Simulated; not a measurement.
With plane-wave PAW PBE, AlNi in the CsCl type structure (Pm-3m) relaxes to a = 2.893 Å. Against the elements it lies at -0.65 eV/atom, with no fitted shifts.

Electronic character: metallic (no gap). The magnetic state found is non-magnetic (starting moments vanished).

The bulk modulus is 159 GPa. The relaxed-ion elastic constants in GPa are C11 = 205, C12 = 136, C44 = 117. The elastic constants imply a Debye temperature near 506 K. The phonon dispersion is stable (no imaginary branch). The highest mode at Γ lies at 289 cm^-1. Bader charges are Al +1.67, Ni -1.67 e.

Measured, for comparison: a (Å) 2.882 [static lattice; 0 K; as given in H. Levämäki, M. P. J. Punkkinen, K. Kokko et al., Physical Review B (2014), arXiv:1402.3671] against 2.893; B₀ (GPa) 156 [room temperature; as given in arXiv:1910.09660] against 159; ΔH_f (eV/atom) -0.64 [room temperature; 298 K; as given in Amanda Wang, Ryan Kingsbury, Matthew McDermott et al., Scientific Reports (2021), doi:10.1038/s41598-021-94550-5] against -0.65. The calculation is for a static lattice.

The cell was relaxed with PBE under the symmetry of its start. The workflow began spin-polarised and lost its moments. As this level gives no gap, shear constants depend on the k-mesh and smearing (Fermi–Dirac, 0.1 eV here). As this level gives no gap, phonon frequencies hold no LO–TO term and depend on the k-mesh and smearing (Fermi–Dirac, 0.1 eV here). The references are the lowest solids computed at this level, not always the standard phases.

Potentials: the later of the program's two PAW sets.
